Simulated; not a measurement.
For cubic perovskite BaSnO₃, r²SCAN (plane waves, PAW) gives:

| Quantity | Result |
|---|---|
| lattice constant a | 4.131 Å |
| bulk modulus | 158 GPa |
| cohesive energy | 5.23 eV/atom |
| band gap at the measured cell | 1.71 eV |
| elastic constant C11 | 292 GPa |
| elastic constant C44 | 104 GPa |
| Voigt–Reuss–Hill shear modulus | 103 GPa |

Question: What does PBE0 (plane waves, PAW) give for the same quantities?

Answer: 
- lattice constant a: 4.121 Å (falls by 0.2 %)
- bulk modulus: 161 GPa (grows by 1.9 %)
- cohesive energy: 4.88 eV/atom (shrinks by 0.35 eV/atom)
- band gap at the measured cell: 3.38 eV (goes up by 1.67 eV)
- elastic constant C11: 295 GPa (grows by 1.0 %)
- elastic constant C44: 104 GPa (stays essentially unchanged)
- Voigt–Reuss–Hill shear modulus: 103 GPa (hardly moves)

For comparison: lattice constant a 4.116 Å (measured, temperature not stated, no zero-point or thermal correction; as tabulated in Lee et al. (2017), arXiv:1707.09778); band gap 2.95 eV (measured, temperature not stated, not corrected to a static lattice, indirect, from the absorption edge of a single crystal; as tabulated in Kim et al. (2012), arXiv:1207.0764).

Changes are worked out from the printed values.

Unless a cell is named, each level is at its own relaxed cell (r²SCAN 14.10, PBE0 13.99 Å³/atom).

Levels without +SOC leave out spin–orbit coupling, which shifts energies and cells of such heavy elements.

Spin–orbit coupling is included only where a level's name says +SOC; with heavier elements it mostly lowers gaps and can invert bands. Density-functional gaps are differences of (generalised) Kohn–Sham levels.

The program's density-functional and Hartree–Fock values are scalar-relativistic unless marked +SOC, with PAW data made under PBE.
